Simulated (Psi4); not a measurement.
# HNC (hydrogen isocyanide): a chain of runs, part 2 of 2

Psi4 1.11. The steps go on from the part before.

## 4. The doublet cation: a structure relaxation at UPBE0-D4/def2-SVP (density fitting) (run 3)

job.dat reads:

```
memory 1.6 GB

molecule {
  1 2
  C     -0.626049     0.887307    -0.242530
  N      0.033218    -0.046756     0.012892
  H      0.597645    -0.847222     0.231514
  symmetry c1
}

set globals {
  basis def2-SVP
  reference uks
}

e, wfn = opt('pbe0-d4', return_wfn=True)
```

The run is started by

```console
$ psi4 job.dat job.out -n 1
```

job.out:

```text
Psi4 1.11 release

gradient() will perform analytic gradient computation.

   => Loading Basis Set <=

    Name: DEF2-SVP
    Role: ORBITAL
    Keyword: BASIS

   => PBE0-D4(BJ,EEQ)ATM: Empirical Dispersion <=

        a1 =       0.400856
        a2 =       5.029288
       alp =      16.000000
        s6 =       1.000000
        s8 =       1.200655
        s9 =       1.000000
        ga =       3.000000
        gc =       2.000000
        wf =       6.000000

         ---------------------------------------------------------
                                   SCF
                              UKS Reference
                        1 Threads,   1525 MiB Core
         ---------------------------------------------------------

  ==> Geometry <==

    Molecular point group: c1
    Full point group: Cs

    Geometry (in Angstrom), charge = 1, multiplicity = 2:

       Center              X                  Y                   Z               Mass
    ------------   -----------------  -----------------  -----------------  -----------------
         C           -0.413975037440     0.550108006226    -0.000000000000    12.000000000000
         N            0.290450102346    -0.385911377003     0.000000000000    14.003074004430
         H            0.893514392614    -1.188053942992     0.000000000000     1.007825032230

  Running in c1 symmetry.

  Rotational constants: A = 92690256.78374  B =      1.50759  C =      1.50759 [cm^-1]
  Rotational constants: A = 2778783991384.77148  B =  45196.47765  C =  45196.47691 [MHz]
  Nuclear repulsion =   24.123139703692182

  Charge       = 1
  Multiplicity = 2
  Electrons    = 13
  Nalpha       = 7
  Nbeta        = 6

  ==> Algorithm <==

  SCF Algorithm Type is DF.
  DIIS enabled.
  MOM disabled.
  Fractional occupation disabled.
  Guess Type is SAD.
  Energy threshold   = 1.00e-08
  Density threshold  = 1.00e-08
  Integral threshold = 1.00e-12

  ==> Primary Basis <==

  Basis Set: DEF2-SVP
    Blend: DEF2-SVP
    Number of shells: 15
    Number of basis functions: 33
    Number of Cartesian functions: 35
    Spherical Harmonics?: true
    Max angular momentum: 2

  ==> DFT Potential <==

   => LibXC <=

    Version 7.1.2

   => Composite Functional: PBE0-D4BJEEQATM <=

    PBE0-d4bjeeqatm Hyb-GGA Exchange-Correlation Functional

    Deriv               =              1
    GGA                 =           TRUE
    Meta                =          FALSE

    Exchange Hybrid     =           TRUE
    MP2 Hybrid          =          FALSE

   => Exchange Functionals <=

    0.7500   Perdew, Burke & Ernzerhof

   => Exact (HF) Exchange <=

    0.2500               HF

   => Correlation Functionals <=

    1.0000   Perdew, Burke & Ernzerhof

   => LibXC Density Thresholds  <==

    XC_HYB_GGA_XC_PBEH:  1.00E-15

   => Molecular Quadrature <=

    Radial Scheme          =       TREUTLER
    Pruning Scheme         =           NONE
    Nuclear Scheme         =       TREUTLER

    Blocking Scheme        =         OCTREE
    BS radius alpha        =              1
    Pruning alpha          =              1
    Radial Points          =             75
    Spherical Points       =            302
    Total Points           =          65093
    Total Blocks           =            553
    Max Points             =            255
    Max Functions          =             33
    Weights Tolerance      =       1.00E-15

   => Loading Basis Set <=

    Name: (DEF2-SVP AUX)
    Role: JKFIT
    Keyword: DF_BASIS_SCF

  ==> Integral Setup <==

  DFHelper Memory: AOs need 0.002 GiB; user supplied 1.058 GiB.
  SCF_SUBTYPE=INCORE selected. In-core MEM_DF algorithm will be used.
  Using in-core AOs.

  ==> MemDFJK: Density-Fitted J/K Matrices <==

    J tasked:                   Yes
    K tasked:                   Yes
    wK tasked:                   No
    Memory [MiB]:              1083
    Algorithm:                 Core
    Schwarz Cutoff:           1E-12
    Mask sparsity (%):       0.0000
    Fitting Condition:        1E-10

   => Auxiliary Basis Set <=

  Basis Set: (DEF2-SVP AUX)
    Blend: DEF2-UNIVERSAL-JKFIT
    Number of shells: 56
    Number of basis functions: 170
    Number of Cartesian functions: 202
    Spherical Harmonics?: true
    Max angular momentum: 4

  Cached 100.0% of DFT collocation blocks in 0.060 [GiB].

  Minimum eigenvalue in the overlap matrix is 8.3909343647E-03.
  Reciprocal condition number of the overlap matrix is 2.1575989734E-03.
    Using symmetric orthogonalization.

  ==> Pre-Iterations <==

  SCF Guess: Superposition of Atomic Densities via on-the-fly atomic UHF (no occupation information).

   -------------------------
    Irrep   Nso     Nmo
   -------------------------
     A         33      33
   -------------------------
    Total      33      33
   -------------------------

  ==> Iterations <==

                           Total Energy        Delta E     RMS |[F,P]|

[... 1 line left out ...]
   @DF-UKS iter   1:   -92.68721270890764    2.16238e-02   1.36681e-02 DIIS/ADIIS
[... 2 lines left out ...]
   @DF-UKS iter   4:   -92.77736218319394   -1.80089e-03   4.95118e-04 DIIS/ADIIS
[... 2 lines left out ...]
   @DF-UKS iter   7:   -92.77809064822665   -4.10240e-05   1.18187e-05 DIIS
[... 2 lines left out ...]
   @DF-UKS iter  10:   -92.77809072940649   -1.06994e-10   5.16130e-08 DIIS
[... 10 lines left out ...]
   @Spin Contamination Metric:   4.766055690E-02
[... 2 lines left out ...]
   @S   Expected:                5.000000000E-01
[... 39 lines left out ...]
  @DF-UKS Final Energy:   -92.77809072940963
[... 5 lines left out ...]
    Two-Electron Energy =                  59.9935924843776007
[... 2 lines left out ...]
    VV10 Nonlocal Energy =                  0.0000000000000000
[... 25 lines left out ...]
 Dipole Y            :          0.9670980           -1.1126434           -0.1455454
[... 114 lines left out ...]
	                                 ==> Convergence Check <==
[... 8 lines left out ...]
	  Convergence Criteria     1.00e-06 *    3.00e-04 *             o    1.20e-03 *             o~
[... 116 lines left out ...]
   @DF-UKS iter   0:   -92.82193810791756   -9.28219e+01   4.74648e-03
[... 2 lines left out ...]
   @DF-UKS iter   3:   -92.78118619189576   -8.17854e-05   1.24613e-04 DIIS/ADIIS
[... 2 lines left out ...]
   @DF-UKS iter   6:   -92.78119810733999   -1.45180e-06   3.57552e-06 DIIS
[... 2 lines left out ...]
   @DF-UKS iter   9:   -92.78119815405883   -9.52127e-13   5.21834e-09 DIIS
[... 10 lines left out ...]
   @S^2 Expected:                7.500000000E-01
[... 2 lines left out ...]
   @S   Observed:                5.000000000E-01
[... 12 lines left out ...]
    Nuclear Repulsion Energy =             24.6247417247757028
[... 2 lines left out ...]
    DFT Exchange-Correlation Energy =      -9.2213533908317675
[... 2 lines left out ...]
    Total Energy =                        -92.7811981540588278
[... 25 lines left out ...]
 Dipole Z            :         -0.0000000            0.0000000           -0.0000000
[... 84 lines left out ...]
	Measures of convergence in internal coordinates in au.
[... 70 lines left out ...]
    Weights Tolerance      =       1.00E-15
[... 22 lines left out ...]
   @DF-UKS iter   1:   -91.83268421160945   -2.52094e+00   4.38334e-02 DIIS/ADIIS
[... 2 lines left out ...]
   @DF-UKS iter   4:   -92.76889983348588   -5.97378e-02   4.61434e-03 DIIS/ADIIS
[... 2 lines left out ...]
   @DF-UKS iter   7:   -92.78118941219168   -1.12101e-04   6.94706e-05 DIIS
[... 2 lines left out ...]
   @DF-UKS iter  10:   -92.78121886544777   -2.65987e-08   1.63277e-06 DIIS
[... 2 lines left out ...]
   @DF-UKS iter  13:   -92.78121887587849   -1.45846e-10   9.51864e-08 DIIS
[... 2 lines left out ...]
   @DF-UKS iter  16:   -92.78121887591927   -2.98428e-13   9.95431e-10 DIIS
[... 10 lines left out ...]
   @S^2 Expected:                7.500000000E-01
[... 2 lines left out ...]
   @S   Observed:                5.000000000E-01
[... 12 lines left out ...]
    Nuclear Repulsion Energy =             24.5742418953246968
[... 2 lines left out ...]
    DFT Exchange-Correlation Energy =      -9.2190715262515077
[... 2 lines left out ...]
    Total Energy =                        -92.7812188759192651
[... 25 lines left out ...]
 Dipole Z            :          1.1636639           -1.4016285           -0.2379645
[... 84 lines left out ...]
	Measures of convergence in internal coordinates in au.
[... 70 lines left out ...]
    Weights Tolerance      =       1.00E-15
[... 33 lines left out ...]
   @DF-UKS iter   1:   -92.78121907093687    6.10680e-04   1.02109e-05 DIIS
[... 2 lines left out ...]
   @DF-UKS iter   4:   -92.78121912588310   -5.38303e-09   4.15362e-07 DIIS
[... 2 lines left out ...]
   @DF-UKS iter   7:   -92.78121912623659   -4.46221e-12   3.70856e-09 DIIS
[... 10 lines left out ...]
   @S^2 Expected:                7.500000000E-01
[... 2 lines left out ...]
   @S   Observed:                5.000000000E-01
[... 10 lines left out ...]
    Alpha Virtual:

       8A     -0.334815     9A     -0.334815    10A     -0.177233
      11A     -0.020771    12A      0.099578    13A      0.152852
      14A      0.180661    15A      0.180661    16A      0.483044
[... 5 lines of this table left out ...]
      32A      2.638826    33A      3.496841

    Beta Occupied:

       1A    -14.809822     2A    -10.707114     3A     -1.325244
       4A     -0.995271     5A     -0.746453     6A     -0.746453

    Beta Virtual:

       7A     -0.528401     8A     -0.287133     9A     -0.287133
      10A     -0.176066    11A      0.002172    12A      0.148104
      13A      0.209614    14A      0.210765    15A      0.210765
[... 5 lines of this table left out ...]
      31A      2.661231    32A      2.661231    33A      3.512982

    Final Occupation by Irrep:
              A
    DOCC [     6 ]
    SOCC [     1 ]
    NA   [     7 ]
    NB   [     6 ]

  @DF-UKS Final Energy:   -92.78121912623659

   => Energetics <=

    Nuclear Repulsion Energy =             24.5807174641105135
    One-Electron Energy =                -168.6058589519086013
    Two-Electron Energy =                  60.4637004134383744
    DFT Exchange-Correlation Energy =      -9.2193797914667837
    Empirical Dispersion Energy =          -0.0003982604100881
    VV10 Nonlocal Energy =                  0.0000000000000000
    Total Energy =                        -92.7812191262365928

  UHF NO Occupations:
  HONO-2 :    5  A 1.9907674
  HONO-1 :    6  A 1.9907674
  HONO-0 :    7  A 1.0000000
  LUNO+0 :    8  A 0.0092326
  LUNO+1 :    9  A 0.0092326
  LUNO+2 :   10  A 0.0001004
  LUNO+3 :   11  A 0.0000393

Computation Completed

Properties will be evaluated at   0.000000,   0.000000,   0.000000 [a0]

Properties computed using the SCF density matrix

 Multipole Moments:

 ------------------------------------------------------------------------------------
     Multipole            Electronic (a.u.)      Nuclear  (a.u.)        Total (a.u.)
 ------------------------------------------------------------------------------------

 L = 1.  Multiply by 2.5417464519 to convert [e a0] to [Debye]
 Dipole X            :          0.0000436           -0.0001493           -0.0001057
 Dipole Y            :          0.0000000           -0.0000000           -0.0000000
 Dipole Z            :          1.1633585           -1.4014011           -0.2380426
 Magnitude           :                                                    0.2380426

 ------------------------------------------------------------------------------------

	total time  =          1 seconds =       0.02 minutes

         ------------------------------------------------------------
                                   SCF GRAD
         ------------------------------------------------------------

  ==> Geometry <==

    Molecular point group: c1
    Full point group: C1

    Geometry (in Angstrom), charge = 1, multiplicity = 2:

       Center              X                  Y                   Z               Mass
    ------------   -----------------  -----------------  -----------------  -----------------
         C            0.000006171642    -0.000000000049     0.671298366864    12.000000000000
         N            0.000006171642     0.000000000080    -0.467579221344    14.003074004430
         H           -0.000159235651    -0.000000000540    -1.496325170273     1.007825032230

  Nuclear repulsion =   24.580717464110514

   => Molecular Quadrature <=

    Radial Scheme          =       TREUTLER
    Pruning Scheme         =           NONE
    Nuclear Scheme         =       TREUTLER

    Blocking Scheme        =         OCTREE
    BS radius alpha        =              1
    Pruning alpha          =              1
    Radial Points          =             75
    Spherical Points       =            302
    Total Points           =          65089
    Total Blocks           =            543
    Max Points             =            255
    Max Functions          =             33
    Weights Tolerance      =       1.00E-15

  -Total Gradient:
     Atom            X                  Y                   Z
    ------   -----------------  -----------------  -----------------
       1       -0.000004029487    -0.000000000016    -0.000091481994
       2        0.000008491306     0.000000000037     0.000100005710
       3       -0.000004461945    -0.000000000021    -0.000012057651

	total time  =          1 seconds =       0.02 minutes

    			-----------------------------------------

    			 OPTKING 3.0: for geometry optimizations

    			        with contributions from

    			-----------------------------------------

	                            ===> Fragment 1 <==

	 Z (Atomic Numbers)          Masses                          Geom
	       6.000000            12.000000          0.00001166 -0.00000000  1.26857006
	       7.000000            14.003074          0.00001166  0.00000000 -0.88359667
	       1.000000             1.007825         -0.00030091 -0.00000000 -2.82764477

	 - Coordinate -           - BOHR/RAD -       - ANG/DEG -
	 R(1,2)           =         2.152167           1.138878
	 R(2,3)           =         1.944048           1.028746
	 L(1,2,3)         =         3.141432         179.990788
	 l(1,2,3)         =         3.141593         180.000000

	        --- Internal Coordinate Step in ANG or DEG, aJ/ANG or AJ/DEG ---
	-------------------------------------------------------------------------------
	           Coordinate      Previous         Force          Change          New
	           ----------      --------        ------          ------        ------
	               R(1,2)       1.13888        0.00074        0.00004       1.13891
	               R(2,3)       1.02875       -0.00009       -0.00001       1.02873
	             L(1,2,3)     179.99079        0.00000        0.00307     179.99386
	             l(1,2,3)     180.00000       -0.00000       -0.00000     180.00000
	-------------------------------------------------------------------------------

	                                 ==> Convergence Check <==

	Measures of convergence in internal coordinates in au.

	Criteria marked as inactive (o), active & met (*), and active & unmet ( ).

	----------------------------------------------------------------------------------------------
	   Step    Total Energy     Delta E     Max Force     RMS Force      Max Disp      RMS Disp
	----------------------------------------------------------------------------------------------
	  Convergence Criteria     1.00e-06 *    3.00e-04 *             o    1.20e-03 *             o
	----------------------------------------------------------------------------------------------
	     4     -92.78121913   -2.50e-07 *    9.03e-05 *    4.57e-05 o    6.88e-05 *    4.49e-05 o  ~
	----------------------------------------------------------------------------------------------

Next Geometry in Ang
	Fragment 1 (Ang)

	    C   0.0000153392  -0.0000000000   0.6713188821
	    N  -0.0000131442  -0.0000000000  -0.4675951098
	    H  -0.0001490874  -0.0000000005  -1.4963297971

    Final optimized geometry and variables:
    Molecular point group: c1
    Full point group: C1

    Geometry (in Angstrom), charge = 1, multiplicity = 2:

    C            0.000006171642    -0.000000000049     0.671298366864
    N            0.000006171642     0.000000000080    -0.467579221344
    H           -0.000159235651    -0.000000000540    -1.496325170273

    Psi4 run time: 0:00:10.68

[set-up sections that repeat, and orbital energies of the middle runs, are left out above]
```

Standard output:

```text
Optimizer: Optimization complete!
```

Wall time 12 s (1 thread of INTEL XEON PLATINUM 8581C at 2.10GHz (Emerald Rapids), shared host); peak memory 0.29 GiB.

Step by step:

| step | energy from the first frame kept (eV) | largest force (eV/Å) |
| --- | --- | --- |
| 0 | 0.0000 | 5.3810 |
| 1 | -0.0846 | 0.4456 |
| 2 | -0.0851 | 0.0431 |
| 3 | -0.0851 | 0.0052 |

After the run. Bond lengths: C1–N2 1.139 Å, N2–H3 1.029 Å. Angles: C1–N2–H3 180.0°.

## 5. A single-point energy at PBE0-D4/def2-SVP (density fitting) (run 4)

chn.inp reads:

```
memory 1.6 GB

molecule mol {
  0 1
  C      0.055958     0.381729    -0.694081
  N     -0.443778     0.308133     0.326649
  H     -0.895337     0.241655     1.248600
}

set basis def2-SVP

energy_value, wavefunction = energy("pbe0-d4", return_wfn=True)
```

The run is started by

```console
$ psi4 -n 1 chn.inp chn.out
```

chn.out (excerpt; [...] marks lines left out):

```text
[...]
  Running in c1 symmetry.
[...]
  Nuclear repulsion =   24.580716862871331
[...]
  Multiplicity = 1
[...]
  Nalpha       = 7
  Nbeta        = 7
[...]
    Number of basis functions: 33
[...]
   @DF-RKS iter   1:   -93.12060825327079   -3.75324e-01   1.30924e-02 DIIS/ADIIS
[...]
   @DF-RKS iter   7:   -93.21294334231128   -1.54908e-09   2.20380e-07 DIIS
[...]
    Orbital Energies [Eh]
    ---------------------
    Doubly Occupied:
       1A    -14.434491     2A    -10.274503     3A     -0.973355
       4A     -0.676457     5A     -0.401515     6A     -0.401515
       7A     -0.320322
[...]
  @DF-RKS Final Energy:   -93.21294334231128
   => Energetics <=
    Nuclear Repulsion Energy =             24.5807168628713306
    One-Electron Energy =                -173.8467234360196869
    Two-Electron Energy =                  65.5301867964242888
    DFT Exchange-Correlation Energy =      -9.4765406956158120
    Empirical Dispersion Energy =          -0.0005828699713963
    VV10 Nonlocal Energy =                  0.0000000000000000
    Total Energy =                        -93.2129433423112772
[...]
 Multipole Moments:
 ------------------------------------------------------------------------------------
     Multipole            Electronic (a.u.)      Nuclear  (a.u.)        Total (a.u.)
 ------------------------------------------------------------------------------------
 L = 1.  Multiply by 2.5417464519 to convert [e a0] to [Debye]
 Dipole X            :          0.0000198           -0.0001477           -0.0001279
 Dipole Y            :         -0.0000028            0.0000205            0.0000178
 Dipole Z            :         -0.1006804            1.4014012            1.3007208
 Magnitude           :                                                    1.3007208
[...]
```

Run time: 3.9 s. Hardware: 1 thread of INTEL XEON PLATINUM 8581C at 2.10GHz (Emerald Rapids), shared host; peak memory 0.27 GiB.

## 6. Results

The summary covers parts 1 to 2.

| quantity | value |
| --- | --- |
| run 1, PBE0-D4/def2-SVP: total energy at the end | -93.21598 Eh |
| run 1, PBE0-D4/def2-SVP: dipole moment | 3.14 D |
| run 1, PBE0-D4/def2-SVP: HOMO energy | -8.90 eV |
| run 1, PBE0-D4/def2-SVP: LUMO energy | 0.73 eV |
| run 1, PBE0-D4/def2-SVP: HOMO–LUMO gap | 9.63 eV |
| run 1, PBE0-D4/def2-SVP: dispersion energy | -1.53 kJ/mol |
| doublet cation, run 2: total energy | -92.77809 Eh |
| doublet cation, run 2: HOMO energy (highest over α and β) | -20.13 eV |
| doublet cation, run 2: LUMO energy (lowest over α and β) | -14.51 eV |
| doublet cation, run 2: dispersion energy | -1.05 kJ/mol |
| doublet cation, run 2: ⟨S²⟩ | 0.798 |
| doublet cation, run 3: total energy at the end | -92.78122 Eh |
| doublet cation, run 3: HOMO energy (highest over α and β) | -20.31 eV |
| doublet cation, run 3: LUMO energy (lowest over α and β) | -14.38 eV |
| doublet cation, run 3: dispersion energy | -1.05 kJ/mol |
| doublet cation, run 3: ⟨S²⟩ | 0.787 |
| run 4, PBE0-D4/def2-SVP: total energy | -93.21294 Eh |
| run 4, PBE0-D4/def2-SVP: dipole moment | 3.31 D |
| run 4, PBE0-D4/def2-SVP: HOMO energy | -8.72 eV |
| run 4, PBE0-D4/def2-SVP: LUMO energy | 1.09 eV |
| run 4, PBE0-D4/def2-SVP: HOMO–LUMO gap | 9.81 eV |
| adiabatic ionisation energy (to the doublet cation, no zero-point term) | 11.831 eV |

The adiabatic ionisation energy (to the doublet cation, no zero-point term) is 11.83 eV (1141 kJ/mol). The optimisation (run 1, PBE0-D4/def2-SVP) took 3 steps and changed the energy by -0.005 eV. At PBE0-D4/def2-SVP: Experiment gives 3.05 D for the dipole moment (NIST CCCBDB), so the computed value is 0.09 D (2.9 %) too high. The optimisation (doublet cation, run 3) took 4 steps and changed the energy by -0.085 eV.
